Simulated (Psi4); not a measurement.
# C6H6 (fulvene) at SVWN5/def2-SVP

What is the vertical singlet–triplet gap of C6H6 (fulvene) at SVWN5/def2-SVP? 

Program for the calculation: Psi4 1.11.

**Measured values to compare with.**

From NIST CCCBDB, for the gas: dipole moment 0.42 D.

How close the calculation comes is told below.

## Step 1: Starting point

C6H6: 12 atoms, total charge 0, spin state singlet. SMILES: `C=C1C=CC=C1`. Geometry: relaxed at PBE0-D4/def2-TZVP.

Bond lengths: C1–C2 1.336 Å, C2–C3 1.465 Å, C3–C4 1.346 Å, C4–C5 1.466 Å, C2–C6 1.465 Å, C5–C6 1.346 Å, C1–H7 1.084 Å, C1–H8 1.084 Å, C3–H9 1.081 Å, C4–H10 1.082 Å, C5–H11 1.082 Å, C6–H12 1.081 Å. Some angles: C1–C2–C3 126.8°, C1–C2–C6 126.8°, C3–C2–C6 106.3°, C2–C3–C4 107.8°, C3–C4–C5 109.0°, C4–C5–C6 109.0°, C2–C6–C5 107.8°, C2–C1–H7 121.3°, C2–C1–H8 121.3°, C2–C3–H9 124.6°.

## Step 2: Energy and gradient at SVWN5/def2-SVP

c6h6.inp reads:

```
memory 1.6 GB

molecule geom {
  0 1
  C     -0.818100    -1.597600     0.906600
  C     -0.269900    -0.537800     0.305500
  C      0.652900     0.430400     0.902600
  C      0.964800     1.337500    -0.041700
  C      0.261500     0.997400    -1.282700
  C     -0.471600    -0.113400    -1.081700
  H     -1.493400    -2.259800     0.376500
  H     -0.605400    -1.830200     1.944100
  H      1.002400     0.394600     1.924400
  H      1.624900     2.186300     0.076600
  H      0.333200     1.561600    -2.202900
  H     -1.104400    -0.624200    -1.793300
  units angstrom
  symmetry c1
}

set {
  basis                def2-SVP
  reference            rks
  puream               true
  e_convergence        1e-09
  d_convergence        1e-08
  scf_type             pk
  dft_radial_points    99
  dft_spherical_points 590
}

gradient("scf", dft_functional={"name": "SVWN5", "x_functionals": {"LDA_X": {}}, "c_functionals": {"LDA_C_VWN": {}}})
```

Started as:

```sh
$ psi4 -i c6h6.inp -o c6h6.out -n 1
```

c6h6.out:

```text
[...]
  Running in c1 symmetry.
[...]
  Nuclear repulsion =  201.663546874712381
[...]
  Multiplicity = 1
[...]
  Nalpha       = 21
  Nbeta        = 21
[...]
    Number of basis functions: 114
[...]
   @RKS iter   1:  -229.27835452972167    3.21323e-01   8.48060e-03 ADIIS/DIIS
[...]
   @RKS iter  13:  -229.87081519827024   -1.66835e-11   3.89227e-09 DIIS
[...]
    Orbital Energies [Eh]
    ---------------------
    Doubly Occupied:
       1A     -9.805017     2A     -9.799739     3A     -9.784601
       4A     -9.784336     5A     -9.778047     6A     -9.778037
       7A     -0.782703     8A     -0.678909     9A     -0.628236
      10A     -0.561787    11A     -0.484047    12A     -0.473432
      13A     -0.451630    14A     -0.391389    15A     -0.353409
      16A     -0.351635    17A     -0.342866    18A     -0.325319
      19A     -0.305232    20A     -0.244186    21A     -0.199995
[...]
  @RKS Final Energy:  -229.87081519827024
   => Energetics <=
    Nuclear Repulsion Energy =            201.6635468747123809
    One-Electron Energy =                -710.2222283633706184
    Two-Electron Energy =                 311.1976130522839412
    DFT Exchange-Correlation Energy =     -32.5097467618959328
    Empirical Dispersion Energy =           0.0000000000000000
    VV10 Nonlocal Energy =                  0.0000000000000000
    Total Energy =                       -229.8708151982702361
[...]
 Multipole Moments:
 ------------------------------------------------------------------------------------
     Multipole            Electronic (a.u.)      Nuclear  (a.u.)        Total (a.u.)
 ------------------------------------------------------------------------------------
 L = 1.  Multiply by 2.5417464519 to convert [e a0] to [Debye]
 Dipole X            :          0.3820099           -0.4862972           -0.1042873
 Dipole Y            :          0.7393566           -0.9411144           -0.2017578
 Dipole Z            :         -0.4190720            0.5334308            0.1143588
 Magnitude           :                                                    0.2542833
[...]
  -Total Gradient:
     Atom            X                  Y                   Z
    ------   -----------------  -----------------  -----------------
       1       -0.000008591760     0.000017695241    -0.000059215792
       2       -0.006003012449    -0.011517326525     0.006481937401
       3        0.007471087079     0.008484820487     0.003513175180
       4        0.005600276673     0.002104687423     0.011056547567
       5       -0.006461356877    -0.003751341631    -0.010151446190
       6       -0.000623520031     0.004591778044    -0.010789971387
       7        0.008494963081     0.008092390539     0.007101747681
       8       -0.002971519381     0.002528049399    -0.013073990527
       9       -0.004362495673     0.000668117809    -0.013174828011
      10       -0.008392263032    -0.010779586055    -0.001518489984
      11       -0.000891713519    -0.007146685995     0.011689214551
      12        0.008147856567     0.006706846347     0.008925634487
[...]
```

Run time: 22 s. Hardware: 1 thread of Intel Xeon 6975P-C (Granite Rapids), shared host; peak memory 0.69 GiB.

## Step 3: The triplet: a single-point energy at USVWN5/def2-SVP

c6h6.py reads:

```python
import psi4

psi4.set_memory('1600 MB')
psi4.set_num_threads(1)
psi4.core.set_output_file('c6h6.out', False)

molecule = psi4.geometry("""
0 3
C     -0.818100    -1.597600     0.906600
C     -0.269900    -0.537800     0.305500
C      0.652900     0.430400     0.902600
C      0.964800     1.337500    -0.041700
C      0.261500     0.997400    -1.282700
C     -0.471600    -0.113400    -1.081700
H     -1.493400    -2.259800     0.376500
H     -0.605400    -1.830200     1.944100
H      1.002400     0.394600     1.924400
H      1.624900     2.186300     0.076600
H      0.333200     1.561600    -2.202900
H     -1.104400    -0.624200    -1.793300
symmetry c1
""")

psi4.set_options({
    'basis': 'def2-SVP',
    'reference': 'uks',
    'puream': True,
    'e_convergence': 1e-09,
    'd_convergence': 1e-08,
    'scf_type': 'pk',
    'dft_radial_points': 99,
    'dft_spherical_points': 590,
    'maxiter': 200,
})

result = psi4.energy("scf", dft_functional={"name": "SVWN5", "x_functionals": {"LDA_X": {}}, "c_functionals": {"LDA_C_VWN": {}}})
print('E =', round(result, 9))
for k, v in sorted(psi4.core.scalar_variables().items()):
    print(f'{k:45s} {v:18.10f}')
```

Started as:

```sh
$ python c6h6.py
```

c6h6.out:

```text
[...]
  Running in c1 symmetry.
[...]
  Nuclear repulsion =  201.663546874712381
[...]
  Multiplicity = 3
[...]
  Nalpha       = 22
  Nbeta        = 20
[...]
    Number of basis functions: 114
[...]
   @UKS iter   1:  -229.18866549441429    4.11012e-01   8.46996e-03 DIIS/ADIIS
[...]
   @UKS iter  16:  -229.77804978434654   -1.91278e-11   5.59622e-09 DIIS
[...]
   @S^2 Observed:                2.005362273E+00
[...]
    Orbital Energies [Eh]
    ---------------------
    Alpha Occupied:
       1A     -9.810559     2A     -9.810549     3A     -9.800783
       4A     -9.800522     5A     -9.783278     6A     -9.757826
       7A     -0.803779     8A     -0.667226     9A     -0.662469
      10A     -0.560448    11A     -0.497795    12A     -0.497320
      13A     -0.443829    14A     -0.380920    15A     -0.377267
      16A     -0.365678    17A     -0.356041    18A     -0.336218
      19A     -0.303952    20A     -0.242710    21A     -0.240661
      22A     -0.114104
    Alpha Virtual:
      23A      0.002077    24A      0.046204    25A      0.046745
[...]
  @UKS Final Energy:  -229.77804978434654
   => Energetics <=
    Nuclear Repulsion Energy =            201.6635468747123809
    One-Electron Energy =                -709.9635154088407489
    Two-Electron Energy =                 311.0541532419840678
    DFT Exchange-Correlation Energy =     -32.5322344922022211
    Empirical Dispersion Energy =           0.0000000000000000
    VV10 Nonlocal Energy =                  0.0000000000000000
    Total Energy =                       -229.7780497843465355
[...]
 Multipole Moments:
 ------------------------------------------------------------------------------------
     Multipole            Electronic (a.u.)      Nuclear  (a.u.)        Total (a.u.)
 ------------------------------------------------------------------------------------
 L = 1.  Multiply by 2.5417464519 to convert [e a0] to [Debye]
 Dipole X            :          0.6749687           -0.4862972            0.1886715
 Dipole Y            :          1.3053216           -0.9411144            0.3642072
 Dipole Z            :         -0.7401489            0.5334308           -0.2067182
 Magnitude           :                                                    0.4593215
[...]
```

On the terminal:

```text
E = -229.778049784
CURRENT ENERGY                                   -229.7780497843
CURRENT REFERENCE ENERGY                         -229.7780497843
DD SOLVATION ENERGY                                 0.0000000000
DFT FUNCTIONAL TOTAL ENERGY                      -229.7780497843
DFT TOTAL ENERGY                                 -229.7780497843
DFT VV10 ENERGY                                     0.0000000000
DFT XC ENERGY                                     -32.5322344922
GRID ELECTRONS ALPHA                               21.9999994003
GRID ELECTRONS BETA                                19.9999991518
GRID ELECTRONS TOTAL                               41.9999985521
NUCLEAR REPULSION ENERGY                          201.6635468747
ONE-ELECTRON ENERGY                              -709.9635154088
PCM POLARIZATION ENERGY                             0.0000000000
PE ENERGY                                           0.0000000000
SCF ITERATION ENERGY                             -229.7780497843
SCF ITERATIONS                                     16.0000000000
SCF TOTAL ENERGY                                 -229.7780497843
TWO-ELECTRON ENERGY                               311.0541532420
XC GRID RADIAL POINTS                              99.0000000000
XC GRID SPHERICAL POINTS                          590.0000000000
XC GRID TOTAL POINTS                           653121.0000000000
```

It took 31 s on 1 thread of Intel Xeon 6975P-C (Granite Rapids), shared host; peak memory 0.69 GiB.

## Step 4: What came out

Level: SVWN5/def2-SVP.

```
                                        quantity          value
                           singlet: total energy  -229.87082 Eh
                          singlet: dipole moment         0.65 D
                            singlet: HOMO energy       -5.44 eV
                            singlet: LUMO energy       -2.89 eV
                          singlet: HOMO–LUMO gap        2.55 eV
               singlet: largest force on an atom     0.746 eV/Å
                           triplet: total energy  -229.77805 Eh
                          triplet: dipole moment         1.17 D
     triplet: HOMO energy (highest over α and β)       -3.10 eV
                                   triplet: ⟨S²⟩          2.005
vertical energy of the triplet above the singlet       2.524 eV
```

In words: At this shape the triplet lies 2.52 eV (244 kJ/mol) above the singlet. The largest force (singlet) is 0.75 eV/Å: the shape isn't a stationary point for this species at this level. At SVWN5/def2-SVP: Experiment gives 0.42 D for the dipole moment (NIST CCCBDB), so the computed value is 0.23 D (54 %) too high.
